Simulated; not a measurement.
**CH₂N (doublet): a spread of methods, bases and active spaces at distance N1–C2 = 1.374 Å**

Aim: run CH₂N (doublet) at one geometry under a spread of methods, basis sets, frozen cores, active spaces and options, and see what each costs and gives.

Method: the settings change from run to run; program: unnamed code, Gaussian basis.

## 1. The geometry

The geometry derives from a PBE0/def2-TZVP stationary point (not a proven minimum). One bond is set to the value named and the two fragments are kept rigid.

4 atoms, charge 0, spin multiplicity 2.

Atoms are counted from 1 here; the program's logs count them from 0.

Bond lengths: N1–C2 1.374 Å, C2–H3 1.099 Å, C2–H4 1.099 Å. Angles: N1–C2–H3 121.4°, N1–C2–H4 121.4°, H3–C2–H4 117.1°.

As a file:

```
N     0.0000    0.0000    0.7287
C     0.0000    0.0000   -0.6453
H     0.0000   -0.9374   -1.2182
H     0.0000    0.9373   -1.2182
```

## 2. CCSD on ROHF/def2-mTZVP

Contents of in.yaml:

```yaml
crystal:
  periodic: [false, false, false]
  atoms:
    - {symbol: N, position_ang: [0.000000, 0.000000, 0.728687]}
    - {symbol: C, position_ang: [0.000000, 0.000000, -0.645313]}
    - {symbol: H, position_ang: [0.000000, -0.937350, -1.218242]}
    - {symbol: H, position_ang: [0.000000, 0.937349, -1.218242]}
basis:
  gaussian: {orbitals: def2-mTZVP, point_charges: [{charge: 1.00, position_ang: [3.203, -0.814, -0.947]}]}
magnetization: {spin_polarized: false, initial_magnetization: 1}
correlation: {method: ccsd, electrons: outside_noble_gas}
scf: {lower_state_search: off}
```

Command:

```bash
$ dft run in.yaml --threads 1 --pin off --events-out ev --progress --plain --max-ram 2393MiB
```

The program printed, cut to the lines that bear on the results:

```text
Functional definition: HF
  name "HF"
  cite "Fock, Z. Phys. 61, 126 (1930) doi:10.1007/BF01340294"
  parent pbe
[...]
403 factors; integrals over basis functions are off by at most 1.5e-3 eV
[...]
mean field -2542.29893153 eV, -93.4277625016 hartree, gradient 4.2e-6 eV, S^2 0.750000; 0 other end points of the search recorded, 0 dependent functions left out
2 core orbitals not correlated: weight in the atoms' cores, before any rotation towards them, 1.000 or more for the frozen orbitals, at most 0.000 for the correlated occupied ones
reference -2542.29893153 eV, -93.4277625016 hartree; 6, 5 occupied and 36, 37 virtual orbitals, 403 factors
second order -7.53385559 eV of doubles, -0.08652268 eV of singles
cycle   1  -7.84720783 eV  change   -2.2e-1 eV  update   8.5e-2
[...]
cycle  13  -8.29287722 eV  change    4.1e-6 eV  update   9.2e-6
Total energy: -2550.59180875 eV, -93.7325201185 hartree
Checks for a lower state left out: stability, starts, cluster_reference, orbital_swaps, neighbouring_geometries, increment
```

It took 0.87 s on 1 thread of Intel Xeon 6975P-C, shared host.

From the report: correlation -8.2929 eV; T1 0.029; largest double amplitude 0.14.

## 3. NEVPT2(15,9)/6-31G

Contents of in.yaml:

```yaml
crystal:
  periodic: [false, false, false]
  atoms:
    - {symbol: N, position_ang: [0.000000, 0.000000, 0.728687]}
    - {symbol: C, position_ang: [0.000000, 0.000000, -0.645313]}
    - {symbol: H, position_ang: [0.000000, -0.937350, -1.218242]}
    - {symbol: H, position_ang: [0.000000, 0.937349, -1.218242]}
basis:
  gaussian: {orbitals: 6-31G}
magnetization: {spin_polarized: false, initial_magnetization: 1}
correlation: {method: sc_nevpt2, electrons: all, active_space: {window: {electrons: 15, orbitals: 9}, states: [{multiplicity: 2, weights: [1, 0.5, 1]}, {multiplicity: 4, weights: [1]}]}}
```

Launched as before.

The program printed, cut to the lines that bear on the results:

```text
Functional definition: HF
  name "HF"
  cite "Fock, Z. Phys. 61, 126 (1930) doi:10.1007/BF01340294"
  parent pbe
[...]
513 factors; integrals over basis functions are off by at most 8.7e-8 eV
[...]
mean field -2540.50867335 eV, -93.3619717271 hartree, gradient 3.5e-6 eV, S^2 0.750000; 0 other end points of the search recorded, 0 dependent functions left out
reference -2540.50867335 eV, -93.3619717271 hartree; 8, 7 occupied and 14, 15 virtual orbitals, 513 factors
state -2541.90191998 eV, -93.4131725963 hartree
state -2538.21327547 eV, -93.2776174107 hartree
state -2537.68714579 eV, -93.2582825015 hartree
state -2541.90191998 eV, -93.4131725963 hartree; corrected -2544.68730465 eV, -93.5155335949 hartree
state -2538.21327547 eV, -93.2776174107 hartree; corrected -2540.85698812 eV, -93.3747720587 hartree
state -2537.68714579 eV, -93.2582825015 hartree; corrected -2540.32026466 eV, -93.3550478355 hartree
state -2538.45146456 eV, -93.2863706983 hartree
state -2538.45146456 eV, -93.2863706983 hartree; corrected -2540.76255701 eV, -93.3713017794 hartree
Total energy: -2541.77103440 eV, -93.4083626398 hartree
```

Run time: 0.54 s. Hardware: 1 thread of Intel Xeon 6975P-C, shared host.

From the report: 82 determinants; active occupations 2.00, 2.00, 2.00, 2.00, 2.00, 1.72, 1.50, 1.35, 0.44.

## 4. MP2 on ROHF/cc-pVDZ

Contents of in.yaml:

```yaml
crystal:
  periodic: [false, false, false]
  atoms:
    - {symbol: N, position_ang: [0.000000, 0.000000, 0.728687]}
    - {symbol: C, position_ang: [0.000000, 0.000000, -0.645313]}
    - {symbol: H, position_ang: [0.000000, -0.937350, -1.218242]}
    - {symbol: H, position_ang: [0.000000, 0.937349, -1.218242]}
basis:
  gaussian: {orbitals: cc-pVDZ}
magnetization: {spin_polarized: false, initial_magnetization: 1}
correlation: {method: mp2, electrons: all}
scf: {lower_state_search: off}
```

Launched as before.

The program printed:

```text
Functional definition: HF
  name "HF"
  cite "Fock, Z. Phys. 61, 126 (1930) doi:10.1007/BF01340294"
  parent pbe
  exchange = exact_x
  correlation = 0
these checks for a lower state are left out or cut short: stability, starts, cluster_reference, orbital_swaps, neighbouring_geometries, increment
354 factors; integrals over basis functions are off by at most 9.4e-4 eV
mean field evaluation 1: about -2540.2306 eV, gradient 1.6e1 eV
mean field evaluation 2: about -2540.2321 eV, gradient 1.6e1 eV
mean field evaluation 4: about -2541.7083 eV, gradient 3.1e0 eV
mean field evaluation 8: about -2541.7530 eV, gradient 2.7e-4 eV
mean field -2541.75304074 eV, -93.4077013851 hartree, gradient 1.6e-6 eV, S^2 0.750000; 0 other end points of the search recorded, 0 dependent functions left out
reference -2541.75304074 eV, -93.4077013851 hartree; 8, 7 occupied and 30, 31 virtual orbitals, 354 factors
second order -7.55517454 eV of doubles, -0.08484749 eV of singles
Total energy: -2549.39306278 eV, -93.6884670163 hartree
Checks for a lower state left out: stability, starts, cluster_reference, orbital_swaps, neighbouring_geometries, increment
```

It took 0.15 s on 1 thread of Intel Xeon 6975P-C, shared host.

## 5. NEVPT2(1,8)/6-31G

Edit in.yaml of step 4 so:

```diff
@@ -8,5 +8,6 @@
 basis:
-  gaussian: {orbitals: cc-pVDZ}
+  gaussian: {orbitals: 6-31G}
 magnetization: {spin_polarized: false, initial_magnetization: 1}
-correlation: {method: mp2, electrons: all}
-scf: {lower_state_search: off}
+correlation: {method: sc_nevpt2, electrons: outside_noble_gas, active_space: {window: {electrons: 1, orbitals: 8}}}
+accuracy: high
+scf: {lower_state_search: light}
```

The command is unchanged.

The program printed:

```text
Functional definition: HF
  name "HF"
  cite "Fock, Z. Phys. 61, 126 (1930) doi:10.1007/BF01340294"
  parent pbe
  exchange = exact_x
  correlation = 0
539 factors; integrals over basis functions are off by at most 3.9e-9 eV
mean field evaluation 1: about -2538.8754 eV, gradient 1.8e1 eV
mean field evaluation 2: about -2538.8787 eV, gradient 1.8e1 eV
mean field evaluation 4: about -2540.4715 eV, gradient 2.2e0 eV
mean field evaluation 8: about -2540.5087 eV, gradient 5.3e-4 eV
mean field -2540.50867340 eV, -93.3619717290 hartree, gradient 2.6e-8 eV, S^2 0.750000; 0 other end points of the search recorded, 0 dependent functions left out
reference -2540.50867340 eV, -93.3619717290 hartree; 8, 7 occupied and 14, 15 virtual orbitals, 539 factors
state -2540.50867340 eV, -93.3619717290 hartree
state -2540.50867340 eV, -93.3619717290 hartree; corrected -2545.22442626 eV, -93.5352724500 hartree
WARN: 7 active orbitals are nearly empty or full. The corrections depend on them more than the energy does, and are more stable in an active space without them
Total energy: -2545.22442626 eV, -93.5352724500 hartree
```

It took 0.48 s on 1 thread of Intel Xeon 6975P-C, shared host.

From the report: 3 determinants; active occupations 1.00, 0.00, 0.00, 0.00, 0.00, 0.00, 0.00, 0.00. The report marks this result as in doubt.

## 6. BCCD on ROHF/cc-pVDZ

Contents of in.yaml:

```yaml
crystal:
  periodic: [false, false, false]
  atoms:
    - {symbol: N, position_ang: [0.000000, 0.000000, 0.728687]}
    - {symbol: C, position_ang: [0.000000, 0.000000, -0.645313]}
    - {symbol: H, position_ang: [0.000000, -0.937350, -1.218242]}
    - {symbol: H, position_ang: [0.000000, 0.937349, -1.218242]}
basis:
  gaussian: {orbitals: cc-pVDZ, fitting: {mean_field: def2-universal-jkfit}}
magnetization: {spin_polarized: false, initial_magnetization: 1}
correlation: {method: bccd, electrons: all}
```

Launched as before.

The program printed, cut to the lines that bear on the results:

```text
Functional definition: HF
  name "HF"
  cite "Fock, Z. Phys. 61, 126 (1930) doi:10.1007/BF01340294"
  parent pbe
[...]
188 factors; integrals over basis functions are off by at most 2.6e-1 eV
[...]
mean field -2541.75237978 eV, -93.4076770954 hartree, gradient 1.6e-6 eV, S^2 0.750000; 2 other end points of the search recorded, 0 dependent functions left out
determinant -2541.75237978 eV, -93.4076770954 hartree, with singles and doubles -2550.13861950 eV, -93.7158657208 hartree
determinant -2538.95693063 eV, -93.3049462340 hartree, with singles and doubles -2546.60156461 eV, -93.5858813510 hartree
determinant -2538.27458086 eV, -93.2798703422 hartree, with singles and doubles -2546.13261240 eV, -93.5686476751 hartree
reference -2541.75237978 eV, -93.4076770954 hartree; 8, 7 occupied and 30, 31 virtual orbitals, 188 factors
second order -7.55252139 eV of doubles, -0.08484261 eV of singles
cycle   1  -8.36283436 eV  change    2.3e-2 eV  update   1.2e-2
[...]
cycle  11  -8.36797126 eV  change    9.8e-6 eV  update   7.7e-6
Total energy: -2550.12035104 eV, -93.7151943671 hartree
```

Run time: 1.5 s. Hardware: 1 thread of Intel Xeon 6975P-C, shared host.

From the report: correlation -8.3680 eV; largest double amplitude 0.16.

## 7. CISD/def2-SVP

Edit in.yaml of step 6 so:

```diff
@@ -8,4 +8,5 @@
 basis:
-  gaussian: {orbitals: cc-pVDZ, fitting: {mean_field: def2-universal-jkfit}}
+  gaussian: {orbitals: def2-SVP}
 magnetization: {spin_polarized: false, initial_magnetization: 1}
-correlation: {method: bccd, electrons: all}
+correlation: {active_space: {ras: {orbitals: [5, 1, 30], electrons: 11, max_holes: 2, max_particles: 2}, fixed_orbitals: true}}
+scf: {lower_state_search: full}
```

Launched as before.

The program printed:

```text
Functional definition: HF
  name "HF"
  cite "Fock, Z. Phys. 61, 126 (1930) doi:10.1007/BF01340294"
  parent pbe
  exchange = exact_x
  correlation = 0
394 factors; integrals over basis functions are off by at most 1.2e-3 eV
mean field evaluation 1: about -2537.9384 eV, gradient 1.6e1 eV
mean field evaluation 2: about -2537.9410 eV, gradient 1.6e1 eV
mean field evaluation 4: about -2539.4262 eV, gradient 3.0e0 eV
mean field evaluation 8: about -2539.4696 eV, gradient 2.4e-4 eV
mean field evaluation 16: about -2456.9616 eV, gradient 8.3e1 eV
mean field evaluation 32: about -2539.0164 eV, gradient 6.1e0 eV
mean field evaluation 64: about -2539.4667 eV, gradient 2.7e-1 eV
mean field -2539.46959901 eV, -93.3237864493 hartree, gradient 1.3e-6 eV, S^2 0.750000; 6 other end points of the search recorded, 0 dependent functions left out
reference -2539.46959901 eV, -93.3237864493 hartree; 8, 7 occupied and 30, 31 virtual orbitals, 394 factors
state -2547.06134516 eV, -93.6027779744 hartree
Total energy: -2547.06134516 eV, -93.6027779744 hartree
```

It took 2.1 s on 1 thread of Intel Xeon 6975P-C, shared host.

From the report: 15,794 determinants.

## 8. MP2 on ROHF/def2-SVP

Edit in.yaml of step 7 so:

```diff
@@ -10,3 +10,2 @@
 magnetization: {spin_polarized: false, initial_magnetization: 1}
-correlation: {active_space: {ras: {orbitals: [5, 1, 30], electrons: 11, max_holes: 2, max_particles: 2}, fixed_orbitals: true}}
-scf: {lower_state_search: full}
+correlation: {method: mp2, electrons: outside_noble_gas}
```

The command is unchanged.

The program printed:

```text
Functional definition: HF
  name "HF"
  cite "Fock, Z. Phys. 61, 126 (1930) doi:10.1007/BF01340294"
  parent pbe
  exchange = exact_x
  correlation = 0
394 factors; integrals over basis functions are off by at most 1.2e-3 eV
mean field evaluation 1: about -2537.9384 eV, gradient 1.6e1 eV
mean field evaluation 2: about -2537.9410 eV, gradient 1.6e1 eV
mean field evaluation 4: about -2539.4262 eV, gradient 3.0e0 eV
mean field evaluation 8: about -2539.4696 eV, gradient 2.4e-4 eV
mean field -2539.46959901 eV, -93.3237864493 hartree, gradient 1.3e-6 eV, S^2 0.750000; 0 other end points of the search recorded, 0 dependent functions left out
mean field evaluation 16: about -2539.5513 eV, gradient 3.1e0 eV
unrestricted determinant -2540.11023827 eV, -93.3473295077 hartree, S^2 1.2558
2 core orbitals not correlated: weight in the atoms' cores, before any rotation towards them, 1.000 or more for the frozen orbitals, at most 0.000 for the correlated occupied ones
reference -2539.46959901 eV, -93.3237864493 hartree; 6, 5 occupied and 30, 31 virtual orbitals, 394 factors
second order -7.42064213 eV of doubles, -0.08301911 eV of singles
Total energy: -2546.97326024 eV, -93.5995409135 hartree
```

Run time: 0.27 s. Hardware: 1 thread of Intel Xeon 6975P-C, shared host.

## 9. NEVPT4(SD)(7,7)/STO-3G

Edit in.yaml of step 8 so:

```diff
@@ -8,4 +8,4 @@
 basis:
-  gaussian: {orbitals: def2-SVP}
+  gaussian: {orbitals: STO-3G}
 magnetization: {spin_polarized: false, initial_magnetization: 1}
-correlation: {method: mp2, electrons: outside_noble_gas}
+correlation: {method: fic_nevpt4_sd, electrons: outside_noble_gas, active_space: {window: {electrons: 7, orbitals: 7}}}
```

Same command.

The program printed:

```text
Functional definition: HF
  name "HF"
  cite "Fock, Z. Phys. 61, 126 (1930) doi:10.1007/BF01340294"
  parent pbe
  exchange = exact_x
  correlation = 0
159 factors; integrals over basis functions are off by at most 2.6e-5 eV
mean field evaluation 1: about -2507.0293 eV, gradient 2.4e1 eV
mean field evaluation 2: about -2507.0590 eV, gradient 2.4e1 eV
mean field evaluation 4: about -2509.3741 eV, gradient 1.7e0 eV
mean field evaluation 8: about -2509.3926 eV, gradient 6.3e-2 eV
mean field evaluation 16: about -2505.9006 eV, gradient 2.3e0 eV
mean field evaluation 32: about -2503.1669 eV, gradient 2.7e1 eV
mean field -2509.39257459 eV, -92.2184761887 hartree, gradient 2.0e-6 eV, S^2 0.750000; 3 other end points of the search recorded, 0 dependent functions left out
reference -2509.39257459 eV, -92.2184761887 hartree; 8, 7 occupied and 4, 5 virtual orbitals, 159 factors
state -2512.77722750 eV, -92.3428598892 hartree
state -2512.77722750 eV, -92.3428598892 hartree; corrected -2513.63059017 eV, -92.3742203887 hartree
Total energy: -2513.63059017 eV, -92.3742203887 hartree
```

It took 3.5 s on 1 thread of Intel Xeon 6975P-C, shared host.

From the report: 625 determinants; active occupations 1.98, 1.97, 1.82, 1.00, 0.18, 0.03, 0.02.

## 10. CISD/cc-pVDZ

Edit in.yaml of step 9 so:

```diff
@@ -8,4 +8,4 @@
 basis:
-  gaussian: {orbitals: STO-3G}
+  gaussian: {orbitals: cc-pVDZ}
 magnetization: {spin_polarized: false, initial_magnetization: 1}
-correlation: {method: fic_nevpt4_sd, electrons: outside_noble_gas, active_space: {window: {electrons: 7, orbitals: 7}}}
+correlation: {active_space: {ras: {orbitals: [7, 1, 30], electrons: 15, max_holes: 2, max_particles: 2}, fixed_orbitals: true}}
```

Same command.

The program printed:

```text
Functional definition: HF
  name "HF"
  cite "Fock, Z. Phys. 61, 126 (1930) doi:10.1007/BF01340294"
  parent pbe
  exchange = exact_x
  correlation = 0
354 factors; integrals over basis functions are off by at most 9.4e-4 eV
mean field evaluation 1: about -2540.2306 eV, gradient 1.6e1 eV
mean field evaluation 2: about -2540.2321 eV, gradient 1.6e1 eV
mean field evaluation 4: about -2541.7083 eV, gradient 3.1e0 eV
mean field evaluation 8: about -2541.7530 eV, gradient 2.7e-4 eV
mean field -2541.75304074 eV, -93.4077013851 hartree, gradient 1.6e-6 eV, S^2 0.750000; 0 other end points of the search recorded, 0 dependent functions left out
reference -2541.75304074 eV, -93.4077013851 hartree; 8, 7 occupied and 30, 31 virtual orbitals, 354 factors
state -2549.46713701 eV, -93.6911891941 hartree
Total energy: -2549.46713701 eV, -93.6911891941 hartree
```

Run time: 4.7 s. Hardware: 1 thread of Intel Xeon 6975P-C, shared host.

From the report: 31,478 determinants.

## 11. The runs in one table

 † marks a result that the program doubts.

```csv
level,correlated,functions,energy (eV),time
CCSD on ROHF/def2-mTZVP (beside a point charge),outside noble gas,44,-2550.5918,0.87 s
"NEVPT2(15,9)/6-31G (mean of several states)",all,22,-2541.7710,0.54 s
MP2 on ROHF/cc-pVDZ,all,38,-2549.3931,0.15 s
"NEVPT2(1,8)/6-31G †",outside noble gas,22,-2545.2244,0.48 s
BCCD on ROHF/cc-pVDZ,all,38,-2550.1204,1.5 s
CISD/def2-SVP,valence,38,-2547.0613,2.1 s
MP2 on ROHF/def2-SVP,outside noble gas,38,-2546.9733,0.27 s
"NEVPT4(SD)(7,7)/STO-3G",outside noble gas,12,-2513.6306,3.5 s
CISD/cc-pVDZ,all,38,-2549.4671,4.7 s
```

## 12. Results

| quantity | value |
| --- | --- |
| runs | 9 |
| quickest | MP2 on ROHF/cc-pVDZ, 0.15 s |
| slowest | CISD/cc-pVDZ, 4.7 s |

Total energies in different bases or with other cores can't be set against each other. CISD/cc-pVDZ took 31 times as long as MP2 on ROHF/cc-pVDZ.
